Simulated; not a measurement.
CaB$_{6}$:
```cif
data_B6Ca
_chemical_formula_sum 'Ca1 B6'
_space_group_name_H-M_alt 'P 1'
_space_group_IT_number 1
_cell_length_a 4.14802
_cell_length_b 4.14802
_cell_length_c 4.14802
_cell_angle_alpha 90.000
_cell_angle_beta 90.000
_cell_angle_gamma 90.000
loop_
_space_group_symop_operation_xyz
  'x, y, z'
loop_
_atom_site_label
_atom_site_type_symbol
_atom_site_fract_x
_atom_site_fract_y
_atom_site_fract_z
_atom_site_occupancy
Ca1 Ca 0.50000 0.50000 0.50000 1
B1 B 0.00000 0.00000 0.29816 1
B2 B 0.00000 0.00000 0.70184 1
B3 B 0.29816 0.00000 0.00000 1
B4 B 0.70184 0.00000 0.00000 1
B5 B 0.00000 0.29816 0.00000 1
B6 B 0.00000 0.70184 0.00000 1
```

Relaxed with PBE.

Decompose the optical modes at the zone centre into irreducible representations, and say which are infrared and Raman allowed.

Point group m-3m: Γ_opt = A1g + Eg + T1g + 2T1u + T2g + T2u. Infrared: T1u. Raman: A1g, Eg, T2g.

Assign frequencies (DFPT, the unnamed program at the PBE level (PAW)).

T1u 119, T2u 469, T1g 591, T2g 779, T1u 875, Eg 1136, A1g 1259 cm⁻¹.

Space group Pm-3m. The PBE relaxation kept the symmetry of its start. The measured gap is 1.00 eV (temperature not stated; as given in Zhigang Wu, D. J. Singh, R. E. Cohen, Physical Review B (2004), arXiv:cond-mat/0401246), which this level misses. As this level gives no gap, phonon frequencies hold no LO–TO term and depend on the k-mesh and smearing (Fermi–Dirac, 0.1 eV here).

Potentials: the later of the program's two PAW sets.
